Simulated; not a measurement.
# BH₃ (singlet): one geometry, many settings at a displaced geometry (v1)

What do other methods and options give for BH₃ (singlet) at this geometry, and how long do they take?

The runs use an electronic-structure code, Gaussian basis; the settings change from run to run.

16 further runs of the same task are left out: 4 for a known fault of the program, 4 that didn't finish, 8 set aside as unsound or not needed.

### Step 1. What is computed

The geometry is a PBE0/def2-TZVP stationary point (not a proven minimum) with its atoms shifted at random (size 0.040 Å).

4 atoms, charge 0, spin multiplicity 1.

Atoms are counted from 1 here; the program's logs count them from 0.

Bond lengths: B1–H2 1.193 Å, B1–H3 1.209 Å, B1–H4 1.239 Å. Angles: H2–B1–H3 117.7°, H2–B1–H4 121.0°, H3–B1–H4 121.1°.

### Step 2. BCCD(T) on RHF/def2-SVPD

in.yaml reads:

```yaml
crystal:
  periodic: [false, false, false]
  atoms:
    - {symbol: B, position_ang: [0.000681, -0.000538, 0.006476]}
    - {symbol: H, position_ang: [1.193225, -0.002124, -0.004935]}
    - {symbol: H, position_ang: [-0.561482, 1.068843, -0.050128]}
    - {symbol: H, position_ang: [-0.639047, -1.060952, -0.014393]}
basis:
  gaussian: {orbitals: def2-SVPD, fitting: {mean_field: def2-universal-jkfit}}
magnetization: {spin_polarized: false}
correlation: {method: bccd_t, electrons: valence}
scf: {omitted_lower_state_checks: [cluster_reference]}
```

The run is started by

```bash
dft run in.yaml --threads 1 --pin off --events-out ev --progress --plain --max-ram 2393MiB
```

What it wrote:

```text
Functional definition: HF
  name "HF"
  cite "Fock, Z. Phys. 61, 126 (1930) doi:10.1007/BF01340294"
  parent pbe
  exchange = exact_x
  correlation = 0
these checks for a lower state are left out or cut short: cluster_reference
129 factors; integrals over basis functions are off by at most 3.0e-1 eV
mean field evaluation 1: about -717.1553 eV, gradient 9.3e0 eV
mean field evaluation 2: about -717.5294 eV, gradient 2.4e0 eV
mean field evaluation 4: about -717.5571 eV, gradient 1.8e-1 eV
mean field -717.55725270 eV, -26.3697426591 hartree, gradient 1.7e-6 eV, S^2 0.000000; 0 other end points of the search recorded, 0 dependent functions left out
1 core orbitals not correlated: weight in the atoms' cores, before any rotation towards them, 1.000 or more for the frozen orbitals, at most 0.000 for the correlated occupied ones
reference -717.55725270 eV, -26.3697426591 hartree; 3, 3 occupied and 40, 40 virtual orbitals, 129 factors
second order -2.61048922 eV of doubles, -0.00000000 eV of singles
cycle   1  -3.10373958 eV  change   -4.9e-1 eV  update   4.4e-2
cycle   2  -3.26209448 eV  change   -1.6e-1 eV  update   1.4e-2
cycle   3  -3.26441804 eV  change   -2.3e-3 eV  update   2.2e-3
cycle   4  -3.26416741 eV  change    2.5e-4 eV  update   4.8e-4
cycle   5  -3.26407487 eV  change    9.3e-5 eV  update   1.6e-4
cycle   6  -3.26406326 eV  change    1.2e-5 eV  update   4.6e-5
cycle   7  -3.26407226 eV  change   -9.0e-6 eV  update   1.2e-5
cycle   8  -3.26407405 eV  change   -1.8e-6 eV  update   3.3e-6
perturbative correction -0.05052907 eV, -0.0018569090 hartree
Total energy: -720.87185583 eV, -26.4915520772 hartree
Checks for a lower state left out: cluster_reference
```

Run time: 0.18 s. Hardware: 1 thread of Arm Neoverse V2, shared host.

From the report: correlation -3.3146 eV; largest double amplitude 0.04.

### Step 3. CCSD on UHF/def2-mTZVP

Changes to in.yaml since step 2:

```diff
@@ -8,5 +8,7 @@
 basis:
-  gaussian: {orbitals: def2-SVPD, fitting: {mean_field: def2-universal-jkfit}}
-magnetization: {spin_polarized: false}
-correlation: {method: bccd_t, electrons: valence}
+  gaussian: {orbitals: def2-mTZVP}
+magnetization: {spin_polarized: true, initial_magnetization: 0}
+correlation: {method: ccsd, electrons: outside_noble_gas}
+accuracy: high
 scf: {omitted_lower_state_checks: [cluster_reference]}
+output: {forces: true}
```

The command is unchanged.

What it wrote, shortened:

```text
Functional definition: HF
  name "HF"
  cite "Fock, Z. Phys. 61, 126 (1930) doi:10.1007/BF01340294"
  parent pbe
[...]
553 factors; integrals over basis functions are off by at most 3.5e-9 eV
[...]
mean field -718.19758521 eV, -26.3932744448 hartree, gradient 8.1e-8 eV, S^2 0.000000; 0 other end points of the search recorded, 0 dependent functions left out
1 core orbitals not correlated: weight in the atoms' cores, before any rotation towards them, 1.000 or more for the frozen orbitals, at most 0.000 for the correlated occupied ones
reference -718.19758521 eV, -26.3932744448 hartree; 3, 3 occupied and 24, 24 virtual orbitals, 553 factors
second order -2.04978941 eV of doubles, -0.00000000 eV of singles
cycle   1  -2.41399032 eV  change   -3.6e-1 eV  update   4.3e-2
[...]
cycle  19  -2.56217704 eV  change  -1.1e-10 eV  update  4.0e-10
[...]
Total energy: -720.75976225 eV, -26.4874327142 hartree
Atom 0 at     0.000681    -0.000538     0.006476 Å, force    -0.551486    -0.331556    -0.375522 eV/Å
Atom 1 at     1.193225    -0.002124    -0.004935 Å, force    -0.114780    -0.126988     0.116542 eV/Å
Atom 2 at    -0.561482     1.068843    -0.050128 Å, force     0.104739    -0.496118     0.133543 eV/Å
Atom 3 at    -0.639047    -1.060952    -0.014393 Å, force     0.561527     0.954661     0.125437 eV/Å
Dipole moment:     0.006053     0.003245     0.013356 e Å
Checks for a lower state left out: cluster_reference
```

Wall time 0.93 s (1 thread of Arm Neoverse V2, shared host).

From the report: ⟨S²⟩ of the determinant 0.000 (pure singlet: 0.00); correlation -2.5622 eV; T1 0.009; largest double amplitude 0.04.

### Step 4. FCI/6-31G*

in.yaml reads:

```yaml
crystal:
  periodic: [false, false, false]
  atoms:
    - {symbol: B, position_ang: [0.000681, -0.000538, 0.006476]}
    - {symbol: H, position_ang: [1.193225, -0.002124, -0.004935]}
    - {symbol: H, position_ang: [-0.561482, 1.068843, -0.050128]}
    - {symbol: H, position_ang: [-0.639047, -1.060952, -0.014393]}
basis:
  gaussian: {orbitals: "6-31G*"}
correlation: {method: fci, electrons: valence}
output: {forces: true}
```

Launched as before.

What it wrote, shortened:

```text
Functional definition: HF
  name "HF"
  cite "Fock, Z. Phys. 61, 126 (1930) doi:10.1007/BF01340294"
  parent pbe
[...]
391 factors; integrals over basis functions are off by at most 1.9e-7 eV
[...]
mean field -718.06230449 eV, -26.3883029698 hartree, gradient 1.9e-6 eV, S^2 0.000000; 0 other end points of the search recorded, 0 dependent functions left out
1 core orbitals not correlated: weight in the atoms' cores, before any rotation towards them, 1.000 or more for the frozen orbitals, at most 0.000 for the correlated occupied ones
reference -718.06230449 eV, -26.3883029698 hartree; 3, 3 occupied and 17, 17 virtual orbitals, 391 factors
state -720.66321715 eV, -26.4838847471 hartree
[...]
Total energy: -720.66321715 eV, -26.4838847471 hartree
Atom 0 at     0.000681    -0.000538     0.006476 Å, force    -0.601853    -0.372426    -0.365604 eV/Å
Atom 1 at     1.193225    -0.002124    -0.004935 Å, force     0.119398    -0.129325     0.115989 eV/Å
Atom 2 at    -0.561482     1.068843    -0.050128 Å, force     0.005758    -0.313511     0.125405 eV/Å
Atom 3 at    -0.639047    -1.060952    -0.014393 Å, force     0.476697     0.815262     0.124209 eV/Å
Dipole moment:     0.006111     0.003380     0.013209 e Å
```

Run time: 4.2 s. Hardware: 1 thread of Arm Neoverse V2, shared host.

From the report: 1,299,600 determinants, symmetry A.

### Step 5. CCSDT(Q)/B on RHF/6-31G

Changes to in.yaml since step 4:

```diff
@@ -8,4 +8,5 @@
 basis:
-  gaussian: {orbitals: "6-31G*"}
-correlation: {method: fci, electrons: valence}
-output: {forces: true}
+  gaussian: {orbitals: 6-31G}
+magnetization: {spin_polarized: false}
+hamiltonian: {pseudopotentials: {relativity: none}}
+correlation: {method: ccsdt_q_b, electrons: valence, diis_vectors: 12}
```

The command is unchanged.

What it wrote, shortened:

```text
Functional definition: HF
  name "HF"
  cite "Fock, Z. Phys. 61, 126 (1930) doi:10.1007/BF01340294"
  parent pbe
[...]
340 factors; integrals over basis functions are off by at most 9.3e-8 eV
[...]
mean field -717.69884358 eV, -26.3749460279 hartree, gradient 9.7e-6 eV, S^2 0.000000; 0 other end points of the search recorded, 0 dependent functions left out
1 core orbitals not correlated: weight in the atoms' cores, before any rotation towards them, 1.000 or more for the frozen orbitals, at most 0.000 for the correlated occupied ones
reference -717.69884358 eV, -26.3749460279 hartree; 3, 3 occupied and 11, 11 virtual orbitals, 340 factors
second order -1.51485577 eV of doubles, -0.00000000 eV of singles
cycle   1  -1.85147258 eV  change   -3.4e-1 eV  update   4.1e-2
[...]
cycle  10  -2.01456834 eV  change    6.9e-8 eV  update   2.8e-7
perturbative correction -0.00040720 eV, -0.0000149643 hartree
Total energy: -719.71381912 eV, -26.4489950132 hartree
```

It took 0.15 s on 1 thread of Arm Neoverse V2, shared host.

From the report: correlation -2.0150 eV; T1 0.003; largest double amplitude 0.06.

### Step 6. BCCD/cc-pVTZ

Changes to in.yaml since step 5:

```diff
@@ -8,5 +8,6 @@
 basis:
-  gaussian: {orbitals: 6-31G}
+  gaussian: {orbitals: cc-pVTZ}
 magnetization: {spin_polarized: false}
-hamiltonian: {pseudopotentials: {relativity: none}}
-correlation: {method: ccsdt_q_b, electrons: valence, diis_vectors: 12}
+hamiltonian: {xc: {name: PBE}}
+correlation: {method: bccd, electrons: all, diis_vectors: 12}
+output: {forces: true}
```

Same command.

What it wrote, shortened:

```text
Functional definition: PBE
  name "PBE"
  cite "Perdew, Burke & Ernzerhof, Phys. Rev. Lett. 77, 3865 (1996) doi:10.1103/PhysRevLett.77.3865"
  parent pbe
[...]
397 factors; integrals over basis functions are off by at most 1.7e-3 eV
[...]
mean field -722.50511989 eV, -26.5515734246 hartree, gradient 2.1e-6 eV, S^2 0.000000; 0 other end points of the search recorded, 0 dependent functions left out
reference -718.14096894 eV, -26.3911938350 hartree; 4, 4 occupied and 68, 68 virtual orbitals, 397 factors
second order -3.51513151 eV of doubles, -0.16523492 eV of singles
cycle   1  -4.08559846 eV  change   -4.1e-1 eV  update   4.2e-2
[...]
cycle   7  -4.23261239 eV  change   -3.4e-6 eV  update   8.8e-6
[...]
Total energy: -722.37358133 eV, -26.5467394715 hartree
Atom 0 at     0.000681    -0.000538     0.006476 Å, force    -0.550305    -0.331850    -0.375913 eV/Å
Atom 1 at     1.193225    -0.002124    -0.004935 Å, force    -0.213142    -0.124019     0.115157 eV/Å
Atom 2 at    -0.561482     1.068843    -0.050128 Å, force     0.152439    -0.580655     0.135856 eV/Å
Atom 3 at    -0.639047    -1.060952    -0.014393 Å, force     0.611008     1.036523     0.124901 eV/Å
Dipole moment:     0.006398     0.003511     0.013063 e Å
```

Wall time 2.8 s (1 thread of Arm Neoverse V2, shared host).

From the report: correlation -4.2326 eV; largest double amplitude 0.04.

### Step 7. MRCISD+Q(relaxed)(2,9)/6-31G*

Changes to in.yaml since step 6:

```diff
@@ -8,6 +8,3 @@
 basis:
-  gaussian: {orbitals: cc-pVTZ}
-magnetization: {spin_polarized: false}
-hamiltonian: {xc: {name: PBE}}
-correlation: {method: bccd, electrons: all, diis_vectors: 12}
-output: {forces: true}
+  gaussian: {orbitals: "6-31G*"}
+correlation: {method: fic_mrcisd_q_relaxed, electrons: all, active_space: {window: {electrons: 2, orbitals: 9}}}
```

The command is unchanged.

What it wrote, shortened:

```text
Functional definition: HF
  name "HF"
  cite "Fock, Z. Phys. 61, 126 (1930) doi:10.1007/BF01340294"
  parent pbe
[...]
235 factors; integrals over basis functions are off by at most 7.0e-4 eV
[...]
mean field -718.06230267 eV, -26.3883029030 hartree, gradient 1.9e-6 eV, S^2 0.000000; 0 other end points of the search recorded, 0 dependent functions left out
reference -718.06230267 eV, -26.3883029030 hartree; 4, 4 occupied and 17, 17 virtual orbitals, 235 factors
state -718.71915838 eV, -26.4124419051 hartree
contracted CI cycle   1: correlation 0.00000000 eV, 0.0000000000 hartree, residual 1.31e1 eV
contracted CI cycle   2: correlation -1.88204318 eV, -0.0691638112 hartree, residual 2.99e0 eV
contracted CI cycle   3: correlation -1.98501229 eV, -0.0729478563 hartree, residual 9.37e-1 eV
contracted CI cycle   4: correlation -1.99610705 eV, -0.0733555809 hartree, residual 3.88e-1 eV
contracted CI cycle   5: correlation -1.99783361 eV, -0.0734190311 hartree, residual 1.36e-1 eV
[...]
contracted CI cycle   5: correlation -2.00471539 eV, -0.0736719319 hartree, residual 1.38e-1 eV
contracted CI cycle   6: correlation -2.00496391 eV, -0.0736810646 hartree, residual 5.69e-2 eV
contracted CI cycle   7: correlation -2.00500661 eV, -0.0736826339 hartree, residual 2.13e-2 eV
contracted CI cycle   8: correlation -2.00501273 eV, -0.0736828590 hartree, residual 7.95e-3 eV
contracted CI cycle   9: correlation -2.00501354 eV, -0.0736828886 hartree, residual 2.93e-3 eV
contracted CI cycle  10: correlation -2.00501365 eV, -0.0736828927 hartree, residual 1.07e-3 eV
state -718.71123965 eV, -26.4121508971 hartree; corrected -720.78887506 eV, -26.4885025900 hartree
state -718.70755169 eV, -26.4120153671 hartree; corrected -720.78900402 eV, -26.4885073294 hartree
WARN: 3 active orbitals are nearly empty or full. The corrections depend on them more than the energy does, and are more stable in an active space without them
WARN: the results are in doubt because another end's mean lies 0.012 eV lower, and its corrected mean 0.000 eV higher
Total energy: -720.78900402 eV, -26.4885073294 hartree
In doubt: another end's mean lies 0.012 eV lower, and its corrected mean 0.000 eV higher
```

It took 9 s on 1 thread of Arm Neoverse V2, shared host; peak memory 0.41 GiB.

From the report: 81 determinants; active occupations 1.97, 0.01, 0.01, 0.00, 0.00, 0.00, 0.00, 0.00, 0.00. The program marks this result as in doubt; its last lines say why.

### Step 8. The runs in one table

 † marks a result that the program doubts.

```csv
level,correlated,functions,energy (eV),time
BCCD(T) on RHF/def2-SVPD,valence,44,-720.8719,0.18 s
CCSD on UHF/def2-mTZVP,outside noble gas,28,-720.7598,0.93 s
FCI/6-31G*,valence,21,-720.6632,4.2 s
CCSDT(Q)/B on RHF/6-31G,valence,15,-719.7138,0.15 s
BCCD/cc-pVTZ (on PBE orbitals),all,72,-722.3736,2.8 s
"MRCISD+Q(relaxed)(2,9)/6-31G* †",all,21,-720.7890,9 s
```

### Step 9. Outcome

| quantity | value |
| --- | --- |
| runs | 6 |
| quickest | CCSDT(Q)/B on RHF/6-31G, 0.15 s |
| slowest | MRCISD+Q(relaxed)(2,9)/6-31G* †, 9 s |

**Reading.** Total energies in different bases, with other cores or another treatment of relativity can't be set against each other. MRCISD+Q(relaxed)(2,9)/6-31G* † took 60 times as long as CCSDT(Q)/B on RHF/6-31G; the jobs differ in more than the method.
